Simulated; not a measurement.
A first, cheap relaxation of C3H5ClO, SMILES `C/C(O)=C/Cl`.

```yaml
crystal:
  periodic: [false, false, false]
  atoms:
    - {symbol: C, position_ang: [-0.535000, -0.579000, 1.116100]}
    - {symbol: C, position_ang: [0.143000, 0.184500, 0.015800]}
    - {symbol: O, position_ang: [0.903500, 1.233800, 0.441500]}
    - {symbol: C, position_ang: [0.123700, -0.133800, -1.279500]}
    - {symbol: Cl, position_ang: [0.886800, 0.672300, -2.544400]}
    - {symbol: H, position_ang: [-1.244300, 0.172100, 1.637200]}
    - {symbol: H, position_ang: [0.154500, -0.954600, 1.825100]}
    - {symbol: H, position_ang: [-1.157800, -1.336200, 0.707600]}
    - {symbol: H, position_ang: [1.365600, 1.644800, -0.286900]}
    - {symbol: H, position_ang: [-0.556800, -0.955100, -1.629500]}
basis:
  gaussian: {orbitals: def2-SVP}
hamiltonian: {xc: pbe, dispersion: d4}
relax: {f_tol: 0.03, max_steps: 200}
```

```sh
$ dft run in.yaml --threads 4 --pin off --events-out ev --progress --plain
```

Output, abridged:

```
Functional definition: PBE
  name "PBE"
  cite "Perdew, Burke & Ernzerhof, Phys. Rev. Lett. 77, 3865 (1996) doi:10.1103/PhysRevLett.77.3865"
  parent pbe
  parameter kappa = 0.804
  parameter beta = 0.06672455060314922
  exchange = pbe_x(kappa = kappa, mu = beta*pi^2/3)
  correlation = pbe_c(beta = beta)
mean field -17742.21760226 eV, -652.0144707761 hartree, gradient 1.8e-5 eV, S^2 0.000000; 0 other end points of the search recorded, 0 dependent functions left out
the calculation of the forces begins
relax step   1: F+E_penalty+E_count = -17742.41578463 eV  Δ(F+E_penalty+E_count) = +0.000e0 eV  max|allowed force component| = 3.161e0 eV/Å  Δτ_max = 0.0000 Å  (30 SCF iters, accepted)
these checks for a lower state are left out or cut short: starts, cluster_reference, orbital_swaps, neighbouring_geometries, increment
mean field -17742.46420684 eV, -652.0235333272 hartree, gradient 2.6e-5 eV, S^2 0.000000; 0 other end points of the search recorded, 0 dependent functions left out
the calculation of the forces begins
relax step   2: F+E_penalty+E_count = -17742.66190132 eV  Δ(F+E_penalty+E_count) = -2.461e-1 eV  max|allowed force component| = 1.479e0 eV/Å  Δτ_max = 0.0797 Å  (30 SCF iters, accepted)
these checks for a lower state are left out or cut short: starts, cluster_reference, orbital_swaps, neighbouring_geometries, increment
mean field -17742.46232818 eV, -652.0234642879 hartree, gradient 2.3e-5 eV, S^2 0.000000; 0 other end points of the search recorded, 0 dependent functions left out
the calculation of the forces begins
relax step   3: F+E_penalty+E_count = -17742.66001012 eV  Δ(F+E_penalty+E_count) = +1.891e-3 eV  max|allowed force component| = 7.633e-1 eV/Å  Δτ_max = 0.2000 Å  (30 SCF iters, rejected (line search))
these checks for a lower state are left out or cut short: starts, cluster_reference, orbital_swaps, neighbouring_geometries, increment
mean field -17742.53401140 eV, -652.0260985975 hartree, gradient 2.5e-5 eV, S^2 0.000000; 0 other end points of the search recorded, 0 dependent functions left out
the calculation of the forces begins
relax step   4: F+E_penalty+E_count = -17742.73205993 eV  Δ(F+E_penalty+E_count) = -7.016e-2 eV  max|allowed force component| = 1.299e-1 eV/Å  Δτ_max = 0.0666 Å  (30 SCF iters, accepted)
these checks for a lower state are left out or cut short: starts, cluster_reference, orbital_swaps, neighbouring_geometries, increment
mean field -17742.53434574 eV, -652.0261108842 hartree, gradient 2.7e-5 eV, S^2 0.000000; 0 other end points of the search recorded, 0 dependent functions left out
the calculation of the forces begins
relax step   5: F+E_penalty+E_count = -17742.73266322 eV  Δ(F+E_penalty+E_count) = -6.033e-4 eV  max|allowed force component| = 8.496e-2 eV/Å  Δτ_max = 0.0456 Å  (31 SCF iters, accepted)
these checks for a lower state are left out or cut short: starts, cluster_reference, orbital_swaps, neighbouring_geometries, increment
mean field -17742.53704340 eV, -652.0262100214 hartree, gradient 2.6e-5 eV, S^2 0.000000; 0 other end points of the search recorded, 0 dependent functions left out
the calculation of the forces begins
relax step   6: F+E_penalty+E_count = -17742.73543474 eV  Δ(F+E_penalty+E_count) = -2.772e-3 eV  max|allowed force component| = 1.140e-1 eV/Å  Δτ_max = 0.0427 Å  (30 SCF iters, accepted)
these checks for a lower state are left out or cut short: starts, cluster_reference, orbital_swaps, neighbouring_geometries, increment
mean field -17742.53774221 eV, -652.0262357023 hartree, gradient 2.6e-5 eV, S^2 0.000000; 0 other end points of the search recorded, 0 dependent functions left out
the calculation of the forces begins
relax step   7: F+E_penalty+E_count = -17742.73592839 eV  Δ(F+E_penalty+E_count) = -4.936e-4 eV  max|allowed force component| = 5.761e-2 eV/Å  Δτ_max = 0.0138 Å  (32 SCF iters, accepted)
these checks for a lower state are left out or cut short: starts, cluster_reference, orbital_swaps, neighbouring_geometries, increment
mean field -17742.53797009 eV, -652.0262440766 hartree, gradient 2.6e-5 eV, S^2 0.000000; 0 other end points of the search recorded, 0 dependent functions left out
the calculation of the forces begins
relax step   8: F+E_penalty+E_count = -17742.73622391 eV  Δ(F+E_penalty+E_count) = -2.955e-4 eV  max|allowed force component| = 6.227e-3 eV/Å  Δτ_max = 0.0076 Å  (32 SCF iters, accepted)
mean field -17742.53797009 eV, -652.0262440766 hartree, gradient 2.8e-5 eV, S^2 0.000000; 1 other end points of the search recorded, 0 dependent functions left out
the calculation of the forces begins
Total energy: -17742.73625366 eV, -652.0335308634 hartree
Atom 0 at    -0.560985    -0.532635     1.112941 Å, force    -0.000579    -0.001016     0.000141 eV/Å
Atom 1 at     0.158084     0.186506     0.015843 Å, force    -0.000898     0.000109     0.003532 eV/Å
Atom 2 at     0.918145     1.218950     0.452673 Å, force     0.000978     0.000625     0.001901 eV/Å
Atom 3 at     0.058490    -0.162335    -1.291483 Å, force     0.003955     0.004747    -0.005186 eV/Å
Atom 4 at     0.945322     0.748729    -2.498722 Å, force     0.001234     0.001805     0.001450 eV/Å
Atom 5 at    -1.221459     0.169898     1.662972 Å, force     0.002148    -0.000743    -0.000410 eV/Å
Atom 6 at     0.166607    -0.937424     1.847198 Å, force    -0.001301     0.002551    -0.000370 eV/Å
Atom 7 at    -1.172342    -1.364658     0.718741 Å, force     0.001089     0.000069    -0.002717 eV/Å
Atom 8 at     1.339228     1.613233    -0.344846 Å, force    -0.001170    -0.001921    -0.001555 eV/Å
Atom 9 at    -0.547890    -0.991464    -1.672319 Å, force    -0.005457    -0.006227     0.003216 eV/Å
Dipole moment:    -0.113151    -0.123850     0.111069 e Å
```

Run time 6 s (4 threads of a server CPU on a shared host); peak host memory 0.15 GiB.

Hardware used for the timed runs behind this: 4 threads of Intel Xeon 6975P-C. The machines were shared, and the program was a development build.
